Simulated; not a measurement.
**C₂Cl₂O: single points with varied inputs**

Aim: run C₂Cl₂O under a spread of inputs, and see what each costs and gives.

Method: the settings change from run to run; program: unnamed code, Gaussian basis.

## (1) The molecule

The structure was relaxed beforehand with PBE0-D4 in a triple-zeta def2 set.

5 atoms, charge 0, spin multiplicity 1.

Atoms are counted from 1 here; the program's logs count them from 0.

Bond lengths: Cl1–C3 1.711 Å, C2–C3 1.314 Å, C2–O5 1.156 Å, C3–Cl4 1.711 Å. Angles: C3–C2–O5 180.0°, Cl1–C3–C2 119.6°, Cl1–C3–Cl4 120.8°, C2–C3–Cl4 119.6°.

## (2) B2GP-PLYP/6-31G

Set apart from the defaults: relativity set to none.

Contents of in.yaml:

```yaml
crystal:
  periodic: [false, false, false]
  atoms:
    - {symbol: Cl, position_ang: [0.196458, 1.566478, 1.120906]}
    - {symbol: C, position_ang: [0.173484, -0.877102, 0.169744]}
    - {symbol: C, position_ang: [-0.066463, 0.388604, -0.091517]}
    - {symbol: Cl, position_ang: [-0.637978, 0.838413, -1.639913]}
    - {symbol: O, position_ang: [0.384500, -1.990093, 0.399479]}
basis:
  gaussian: {orbitals: 6-31G}
hamiltonian: {xc: {name: B2GP-PLYP}, pseudopotentials: {relativity: none}}
```

Command:

```console
dft run in.yaml --threads 2 --pin off --events-out ev --progress --plain --max-ram 4352MiB
```

The log of the run:

```text
Functional definition: B2GP-PLYP
  name "B2GP-PLYP"
  cite "Karton, Tarnopolsky, Lamère, Schatz & Martin, J. Phys. Chem. A 112, 12868 (2008) doi:10.1021/jp801805p"
  cite "Becke, Phys. Rev. A 38, 3098 (1988) doi:10.1103/PhysRevA.38.3098"
  cite "Lee, Yang & Parr, Phys. Rev. B 37, 785 (1988) doi:10.1103/PhysRevB.37.785"
  parameter a = 0.65
  parameter c = 0.36
  exchange = (1 - a)*b88_x + a*exact_x
  correlation = (1 - c)*lyp_c + c*(mp2_os + mp2_ss)
611 factors; integrals over basis functions are off by at most 1.9e-4 eV
mean field evaluation 1: about -29134.1219 eV, gradient 3.1e1 eV
mean field evaluation 2: about -29134.4287 eV, gradient 3.2e1 eV
mean field evaluation 4: about -29136.5843 eV, gradient 1.6e0 eV
mean field evaluation 8: about -29136.6057 eV, gradient 2.7e-1 eV
mean field evaluation 16: about -29136.6061 eV, gradient 6.3e-5 eV
mean field -29136.60614948 eV, -1070.7505264923 hartree, gradient 8.5e-6 eV, S^2 0.000000; 0 other end points of the search recorded, 0 dependent functions left out
13 core orbitals not correlated: weight in the atoms' cores, before any rotation towards them, 1.000 or more for the frozen orbitals, at most 0.000 for the correlated occupied ones
reference -29136.60623803 eV, -1070.7505297465 hartree; 14, 14 occupied and 26, 26 virtual orbitals, 611 factors
second order -12.71070980 eV of doubles, -0.00000000 eV of singles
Total energy: -29141.18209356 eV, -1070.9186893355 hartree
```

Wall time 0.55 s (2 threads of AMD EPYC 9R45, shared host).

## (3) wPBEh/ANO-RCC-VTZP

This run has charge -1, multiplicity 2, the search for lower states set to light.

Changes to in.yaml since step 2:

```diff
@@ -9,3 +9,6 @@
 basis:
-  gaussian: {orbitals: 6-31G}
-hamiltonian: {xc: {name: B2GP-PLYP}, pseudopotentials: {relativity: none}}
+  gaussian: {orbitals: ANO-RCC-VTZP}
+total_charge: -1
+magnetization: {spin_polarized: true, initial_magnetization: 1}
+hamiltonian: {xc: {name: wPBEh}}
+scf: {lower_state_search: light}
```

The command is unchanged.

The log of the run, shortened:

```text
Functional definition: wPBEh
  name "wPBEh"
  cite "Heyd, Scuseria & Ernzerhof, J. Chem. Phys. 118, 8207 (2003) doi:10.1063/1.1564060"
  cite "Krukau, Vydrov, Izmaylov & Scuseria, J. Chem. Phys. 125, 224106 (2006) doi:10.1063/1.2404663"
  cite "Heyd & Scuseria, J. Chem. Phys. 120, 7274 (2004) doi:10.1063/1.1668634"
  cite "Ernzerhof & Perdew, J. Chem. Phys. 109, 3313 (1998) doi:10.1063/1.476928"
  cite "Perdew, Burke & Ernzerhof, Phys. Rev. Lett. 77, 3865 (1996) doi:10.1103/PhysRevLett.77.3865"
  parent pbe
[...]
1374 factors; their error is unknown
63 factors; integrals over basis functions are off by at most 1.2e-5 eV
[...]
mean field -29236.04386643 eV, -1074.4047951891 hartree, gradient 8.1e-5 eV, S^2 0.754497; 0 other end points of the search recorded, 0 dependent functions left out
reference -29236.04392191 eV, -1074.4047972280 hartree; 28, 27 occupied and 130, 131 virtual orbitals, 1374 factors
Total energy: -29236.04392191 eV, -1074.4047972280 hartree
Relativity: scalar
```

Wall time 3.6 s (2 threads of AMD EPYC 9R45, shared host); peak memory 0.63 GiB.

⟨S²⟩ 0.754.

## (4) r2SCAN/cc-pCVTZ

Options: unrestricted orbitals, coordinates scaled by 1.05.

Contents of in.yaml:

```yaml
crystal:
  periodic: [false, false, false]
  atoms:
    - {symbol: Cl, position_ang: [0.206281, 1.644802, 1.176951]}
    - {symbol: C, position_ang: [0.182158, -0.920957, 0.178231]}
    - {symbol: C, position_ang: [-0.069787, 0.408034, -0.096093]}
    - {symbol: Cl, position_ang: [-0.669877, 0.880333, -1.721908]}
    - {symbol: O, position_ang: [0.403725, -2.089598, 0.419453]}
basis:
  gaussian: {orbitals: cc-pCVTZ}
magnetization: {spin_polarized: true, initial_magnetization: 0}
hamiltonian: {xc: {name: r2SCAN}}
output: {forces: true}
```

Launched as before.

The log of the run, shortened:

```text
Functional definition: r2SCAN
  name "r2SCAN"
  cite "Furness, Kaplan, Ning, Perdew & Sun, J. Phys. Chem. Lett. 11, 8208 (2020) doi:10.1021/acs.jpclett.0c02405"
  cite "Furness, Kaplan, Ning, Perdew & Sun, J. Phys. Chem. Lett. 11, 9248 (2020) doi:10.1021/acs.jpclett.0c03077"
  parent r2scan
[...]
1426 factors; their error is unknown
[...]
mean field -29163.18632490 eV, -1071.7273299224 hartree, gradient 4.5e-6 eV, S^2 0.000000; 1 other end points of the search recorded, 0 dependent functions left out
[...]
reference -29163.18633312 eV, -1071.7273302245 hartree; 27, 27 occupied and 220, 220 virtual orbitals, 1426 factors
Total energy: -29163.18633312 eV, -1071.7273302245 hartree
Atom 0 at     0.206281     1.644802     1.176951 Å, force    -0.285893    -1.300250    -1.325360 eV/Å
Atom 1 at     0.182158    -0.920957     0.178231 Å, force     0.183102    -0.965298     0.199222 eV/Å
Atom 2 at    -0.069787     0.408034    -0.096093 Å, force     0.311838    -1.645034     0.339568 eV/Å
Atom 3 at    -0.669877     0.880333    -1.721908 Å, force     0.627770    -0.503057     1.697588 eV/Å
Atom 4 at     0.403725    -2.089598     0.419453 Å, force    -0.836816     4.413639    -0.911017 eV/Å
Dipole moment:    -0.010725     0.056554    -0.011673 e Å
```

Run time: 3.8 s. Hardware: 2 threads of AMD EPYC 9R45, shared host; peak memory 0.44 GiB.

Largest force 4.584 eV/Å, dipole 0.28 D, ⟨S²⟩ 0.000.

## (5) BLYP/aug-cc-pVDZ

Options: atoms shaken by 0.08 Å, D4 dispersion.

Contents of in.yaml:

```yaml
crystal:
  periodic: [false, false, false]
  atoms:
    - {symbol: Cl, position_ang: [0.129538, 1.607891, 1.178697]}
    - {symbol: C, position_ang: [0.187273, -0.857359, 0.150008]}
    - {symbol: C, position_ang: [0.123612, 0.485610, -0.075872]}
    - {symbol: Cl, position_ang: [-0.600995, 0.815522, -1.675999]}
    - {symbol: O, position_ang: [0.351885, -2.075761, 0.407779]}
basis:
  gaussian: {orbitals: aug-cc-pVDZ}
hamiltonian: {xc: {name: BLYP}, dispersion: d4}
output: {forces: true}
```

The command is unchanged.

The log of the run, shortened:

```text
Functional definition: BLYP
  name "BLYP"
  cite "Becke, Phys. Rev. A 38, 3098 (1988) doi:10.1103/PhysRevA.38.3098"
  cite "Lee, Yang & Parr, Phys. Rev. B 37, 785 (1988) doi:10.1103/PhysRevB.37.785"
[...]
1265 factors; their error is unknown
[...]
mean field -29164.15519740 eV, -1071.7629353301 hartree, gradient 2.4e-5 eV, S^2 0.000000; 0 other end points of the search recorded, 0 dependent functions left out
[...]
reference -29164.15555610 eV, -1071.7629485120 hartree; 27, 27 occupied and 96, 96 virtual orbitals, 1265 factors
Total energy: -29164.47243137 eV, -1071.7745934636 hartree
Atom 0 at     0.129538     1.607891     1.178697 Å, force     0.101105     1.129873     1.014482 eV/Å
Atom 1 at     0.187273    -0.857359     0.150008 Å, force     0.823559    -3.711533     1.396610 eV/Å
Atom 2 at     0.123612     0.485610    -0.075872 Å, force    -0.412206    -2.866824    -1.157432 eV/Å
Atom 3 at    -0.600995     0.815522    -1.675999 Å, force     0.130297     0.333074     0.015991 eV/Å
Atom 4 at     0.351885    -2.075761     0.407779 Å, force    -0.642756     5.115411    -1.269652 eV/Å
Dipole moment:    -0.031164     0.185757     0.038525 e Å
```

Run time: 0.9 s. Hardware: 2 threads of AMD EPYC 9R45, shared host.

Largest force 5.310 eV/Å, dipole 0.92 D.

## (6) r2SCAN0/aug-pcseg-2

Options: charge -1, multiplicity 2, atoms shaken by 0.03 Å, D3(BJ) with three-body dispersion, high accuracy.

Contents of in.yaml:

```yaml
crystal:
  periodic: [false, false, false]
  atoms:
    - {symbol: Cl, position_ang: [0.165338, 1.534044, 1.128208]}
    - {symbol: C, position_ang: [0.165460, -0.887262, 0.207084]}
    - {symbol: C, position_ang: [-0.094023, 0.373709, -0.060526]}
    - {symbol: Cl, position_ang: [-0.637781, 0.831810, -1.589550]}
    - {symbol: O, position_ang: [0.383955, -2.031266, 0.428387]}
basis:
  gaussian: {orbitals: aug-pcseg-2}
total_charge: -1
magnetization: {spin_polarized: true, initial_magnetization: 1}
hamiltonian: {xc: {name: r2SCAN0}, dispersion: d3bjatm}
accuracy: high
```

Same command.

The log of the run, shortened:

```text
Functional definition: r2SCAN0
  name "r2SCAN0"
  cite "Bursch, Neugebauer, Ehlert & Grimme, J. Chem. Phys. 156, 134105 (2022) doi:10.1063/5.0086040"
  cite "Furness, Kaplan, Ning, Perdew & Sun, J. Phys. Chem. Lett. 11, 8208 (2020) doi:10.1021/acs.jpclett.0c02405"
  cite "Furness, Kaplan, Ning, Perdew & Sun, J. Phys. Chem. Lett. 11, 9248 (2020) doi:10.1021/acs.jpclett.0c03077"
  parent r2scan
[...]
3604 factors; integrals over basis functions are off by at most 3.1e-9 eV
[...]
mean field -29162.91407130 eV, -1071.7173247871 hartree, gradient 5.3e-8 eV, S^2 0.757886; 0 other end points of the search recorded, 0 dependent functions left out
reference -29162.91408855 eV, -1071.7173254209 hartree; 28, 27 occupied and 210, 211 virtual orbitals, 3604 factors
Total energy: -29162.95758509 eV, -1071.7189238896 hartree
```

It took 21 s on 2 threads of AMD EPYC 9R45, shared host; peak memory 2 GiB.

⟨S²⟩ 0.758.

## (7) wPBEh/def2-mTZVPP

Options: a point charge of 0.50 e beside it, high accuracy.

Contents of in.yaml:

```yaml
crystal:
  periodic: [false, false, false]
  atoms:
    - {symbol: Cl, position_ang: [0.196458, 1.566478, 1.120906]}
    - {symbol: C, position_ang: [0.173484, -0.877102, 0.169744]}
    - {symbol: C, position_ang: [-0.066463, 0.388604, -0.091517]}
    - {symbol: Cl, position_ang: [-0.637978, 0.838413, -1.639913]}
    - {symbol: O, position_ang: [0.384500, -1.990093, 0.399479]}
basis:
  gaussian: {orbitals: def2-mTZVPP, point_charges: [{charge: 0.50, position_ang: [4.809, 0.147, -0.981]}]}
hamiltonian: {xc: {name: wPBEh}}
accuracy: high
output: {forces: true}
```

The command is unchanged.

The log of the run, shortened:

```text
Functional definition: wPBEh
  name "wPBEh"
  cite "Heyd, Scuseria & Ernzerhof, J. Chem. Phys. 118, 8207 (2003) doi:10.1063/1.1564060"
  cite "Krukau, Vydrov, Izmaylov & Scuseria, J. Chem. Phys. 125, 224106 (2006) doi:10.1063/1.2404663"
  cite "Heyd & Scuseria, J. Chem. Phys. 120, 7274 (2004) doi:10.1063/1.1668634"
  cite "Ernzerhof & Perdew, J. Chem. Phys. 109, 3313 (1998) doi:10.1063/1.476928"
  cite "Perdew, Burke & Ernzerhof, Phys. Rev. Lett. 77, 3865 (1996) doi:10.1103/PhysRevLett.77.3865"
  parent pbe
[...]
2135 factors; integrals over basis functions are off by at most 3.9e-9 eV
106 factors; integrals over basis functions are off by at most 1.3e-9 eV
[...]
mean field -29154.94130962 eV, -1071.4243311997 hartree, gradient 9.9e-8 eV, S^2 0.000000; 0 other end points of the search recorded, 0 dependent functions left out
[...]
reference -29154.94131223 eV, -1071.4243312955 hartree; 27, 27 occupied and 89, 89 virtual orbitals, 2135 factors
Total energy: -29154.94131223 eV, -1071.4243312955 hartree
Atom 0 at     0.196458     1.566478     1.120906 Å, force     0.051525     0.272863     0.273195 eV/Å
Atom 1 at     0.173484    -0.877102     0.169744 Å, force    -0.126500     0.213336    -0.022102 eV/Å
Atom 2 at    -0.066463     0.388604    -0.091517 Å, force     0.135188    -0.397707     0.038179 eV/Å
Atom 3 at    -0.637978     0.838413    -1.639913 Å, force    -0.128897     0.106951    -0.324671 eV/Å
Atom 4 at     0.384500    -1.990093     0.399479 Å, force     0.073138    -0.199117     0.035210 eV/Å
Dipole moment:    -0.089652     0.052498     0.001126 e Å
```

It took 3 s on 2 threads of AMD EPYC 9R45, shared host; peak memory 0.45 GiB.

Largest force 0.422 eV/Å, dipole 0.50 D.

## (8) wB97M-V/x2c-TZVPPall

Changes to in.yaml since step 7:

```diff
@@ -9,5 +9,4 @@
 basis:
-  gaussian: {orbitals: def2-mTZVPP, point_charges: [{charge: 0.50, position_ang: [4.809, 0.147, -0.981]}]}
-hamiltonian: {xc: {name: wPBEh}}
-accuracy: high
+  gaussian: {orbitals: x2c-TZVPPall}
+hamiltonian: {xc: {name: wB97M-V}}
 output: {forces: true}
```

The command is unchanged.

The log of the run, shortened:

```text
Functional definition: wB97M-V
  name "wB97M-V"
  cite "Mardirossian & Head-Gordon, J. Chem. Phys. 144, 214110 (2016) doi:10.1063/1.4952647"
  cite "Becke, J. Chem. Phys. 107, 8554 (1997) doi:10.1063/1.475007"
  cite "Vydrov & Van Voorhis, J. Chem. Phys. 133, 244103 (2010) doi:10.1063/1.3521275"
  # Of w^i u^j: cxij and so on, Table III.
[...]
  gx(w, u) = 1 - cx + cx01*u + cx10*w
  gss(w, u) = css00 + css04*u^4 + css10*w + css20*w^2 + css43*w^4*u^3
  gos(w, u) = cos00 + cos10*w + (cos20 + cos21*u)*w^2 + (cos60 + cos61*u)*w^6
[...]
      + integral(e_c_pw_mod_opposite_spin*gos(b97_w_opposite, b97_u_opposite)) + vv10(b, c)
1105 factors; their error is unknown
184 factors; integrals over basis functions are off by at most 2.2e-5 eV
[...]
mean field -29243.61753980 eV, -1074.6831225517 hartree, gradient 6.2e-5 eV, S^2 0.000000; 0 other end points of the search recorded, 0 dependent functions left out
[...]
reference -29243.61757259 eV, -1074.6831237569 hartree; 27, 27 occupied and 150, 150 virtual orbitals, 1105 factors
Total energy: -29243.61757259 eV, -1074.6831237569 hartree
Relativity: scalar
Atom 0 at     0.196458     1.566478     1.120906 Å, force     0.033175     0.196358     0.170213 eV/Å
Atom 1 at     0.173484    -0.877102     0.169744 Å, force     0.000488    -0.002165     0.000423 eV/Å
Atom 2 at    -0.066463     0.388604    -0.091517 Å, force     0.050932    -0.268865     0.055510 eV/Å
Atom 3 at    -0.637978     0.838413    -1.639913 Å, force    -0.087640     0.090944    -0.229517 eV/Å
Atom 4 at     0.384500    -1.990093     0.399479 Å, force     0.003045    -0.016273     0.003371 eV/Å
Dipole moment:    -0.007755     0.040887    -0.008438 e Å
```

Wall time 3.5 s (2 threads of AMD EPYC 9R45, shared host); peak memory 0.5 GiB.

Largest force 0.279 eV/Å, dipole 0.20 D.

## (9) RPBE/cc-pVDZ

Set apart from the defaults: coordinates scaled by 1.12, a grid of angular degree 11, high accuracy, the search for lower states set to full.

Contents of in.yaml:

```yaml
crystal:
  periodic: [false, false, false]
  atoms:
    - {symbol: Cl, position_ang: [0.220033, 1.754456, 1.255414]}
    - {symbol: C, position_ang: [0.194302, -0.982354, 0.190113]}
    - {symbol: C, position_ang: [-0.074439, 0.435237, -0.102499]}
    - {symbol: Cl, position_ang: [-0.714535, 0.939022, -1.836702]}
    - {symbol: O, position_ang: [0.430640, -2.228905, 0.447417]}
basis:
  gaussian: {orbitals: cc-pVDZ, final_grid: {core_spheres: 5, valence_spheres: 4, degree: 11}}
hamiltonian: {xc: {name: RPBE}}
accuracy: high
scf: {lower_state_search: full}
output: {forces: true}
```

The command is unchanged.

The log of the run, shortened:

```text
Functional definition: RPBE
  name "RPBE"
  cite "Hammer, Hansen & Nørskov, Phys. Rev. B 59, 7413 (1999) doi:10.1103/PhysRevB.59.7413"
  cite "Perdew, Burke & Ernzerhof, Phys. Rev. Lett. 77, 3865 (1996) doi:10.1103/PhysRevLett.77.3865"
[...]
1691 factors; integrals over basis functions are off by at most 3.1e-9 eV
[...]
mean field -29161.34990848 eV, -1071.6598428638 hartree, gradient 8.3e-8 eV, S^2 0.000000; 3 other end points of the search recorded, 0 dependent functions left out
[...]
reference -29161.34991374 eV, -1071.6598430569 hartree; 27, 27 occupied and 51, 51 virtual orbitals, 1691 factors
Total energy: -29161.34991374 eV, -1071.6598430569 hartree
Atom 0 at     0.220033     1.754456     1.255414 Å, force    -0.456194    -1.997798    -2.087039 eV/Å
Atom 1 at     0.194302    -0.982354     0.190113 Å, force     0.309442    -1.631663     0.336766 eV/Å
Atom 2 at    -0.074439     0.435237    -0.102499 Å, force     0.546505    -2.882772     0.595051 eV/Å
Atom 3 at    -0.714535     0.939022    -1.836702 Å, force     0.976666    -0.747592     2.653728 eV/Å
Atom 4 at     0.430640    -2.228905     0.447417 Å, force    -1.376419     7.259825    -1.498506 eV/Å
Dipole moment:    -0.007008     0.036946    -0.007625 e Å
```

It took 1.1 s on 2 threads of AMD EPYC 9R45, shared host.

Largest force 7.540 eV/Å, dipole 0.18 D.

## (10) B2PLYP/def2-SVPD

Options: atoms shaken by 0.03 Å.

Contents of in.yaml:

```yaml
crystal:
  periodic: [false, false, false]
  atoms:
    - {symbol: Cl, position_ang: [0.233886, 1.586378, 1.120233]}
    - {symbol: C, position_ang: [0.125053, -0.873843, 0.193228]}
    - {symbol: C, position_ang: [-0.040192, 0.374272, -0.067330]}
    - {symbol: Cl, position_ang: [-0.637762, 0.850789, -1.638018]}
    - {symbol: O, position_ang: [0.349524, -1.926343, 0.389847]}
basis:
  gaussian: {orbitals: def2-SVPD}
hamiltonian: {xc: {name: B2PLYP}}
```

Same command.

The log of the run, shortened:

```text
Functional definition: B2PLYP
  name "B2PLYP"
  cite "Grimme, J. Chem. Phys. 124, 034108 (2006) doi:10.1063/1.2148954"
  cite "Becke, Phys. Rev. A 38, 3098 (1988) doi:10.1103/PhysRevA.38.3098"
  cite "Lee, Yang & Parr, Phys. Rev. B 37, 785 (1988) doi:10.1103/PhysRevB.37.785"
[...]
1119 factors; integrals over basis functions are off by at most 7.6e-4 eV
[...]
mean field -29135.56826863 eV, -1070.7123850745 hartree, gradient 6.2e-6 eV, S^2 0.000000; 0 other end points of the search recorded, 0 dependent functions left out
13 core orbitals not correlated: weight in the atoms' cores, before any rotation towards them, 1.000 or more for the frozen orbitals, at most 0.000 for the correlated occupied ones
reference -29135.56842400 eV, -1070.7123907846 hartree; 14, 14 occupied and 90, 90 virtual orbitals, 1119 factors
second order -24.40867708 eV of doubles, -0.00000000 eV of singles
Total energy: -29142.15876682 eV, -1070.9545814159 hartree
```

Run time: 1.2 s. Hardware: 2 threads of AMD EPYC 9R45, shared host; peak memory 0.25 GiB.

## (11) The runs in one table

```tsv
level	charge	multiplicity	geometry	functions	energy (eV)	time
B2GP-PLYP/6-31G	0	1	relaxed	53	-29141.182	0.55 s
wPBEh/ANO-RCC-VTZP	-1	2	relaxed	158	-29236.044	3.6 s
r2SCAN/cc-pCVTZ	0	1	scaled	247	-29163.186	3.8 s
BLYP/aug-cc-pVDZ	0	1	shaken	123	-29164.472	0.9 s
r2SCAN0/aug-pcseg-2	-1	2	shaken	238	-29162.958	21 s
wPBEh/def2-mTZVPP	0	1	relaxed, point charge	116	-29154.941	3 s
wB97M-V/x2c-TZVPPall	0	1	relaxed	177	-29243.618	3.5 s
RPBE/cc-pVDZ	0	1	scaled	78	-29161.350	1.1 s
B2PLYP/def2-SVPD	0	1	shaken	117	-29142.159	1.2 s
```

## (12) Summary of results

```
                                         quantity                      value
                                             runs                          9
                                         quickest    B2GP-PLYP/6-31G, 0.55 s
                                          slowest  r2SCAN0/aug-pcseg-2, 21 s
spread of total energies, same state and geometry                   102.4 eV
```

In words: Run time spans a factor of 38, from B2GP-PLYP/6-31G to r2SCAN0/aug-pcseg-2. The jobs differ in tasks and options as well as level. The totals spread over 102 eV; they can't be compared across methods or bases. Some of these runs are scalar-relativistic and others not, which shifts the totals of all-electron atoms past neon by eV; core potentials, where a basis has them, take the core out of the total altogether. At the PBE0-D4/def2-TZVP geometry and in the same state, runs without warnings or point charges leave forces up to 0.28 eV/Å (wB97M-V/x2c-TZVPPall), against 7.5 eV/Å where the atoms were moved.
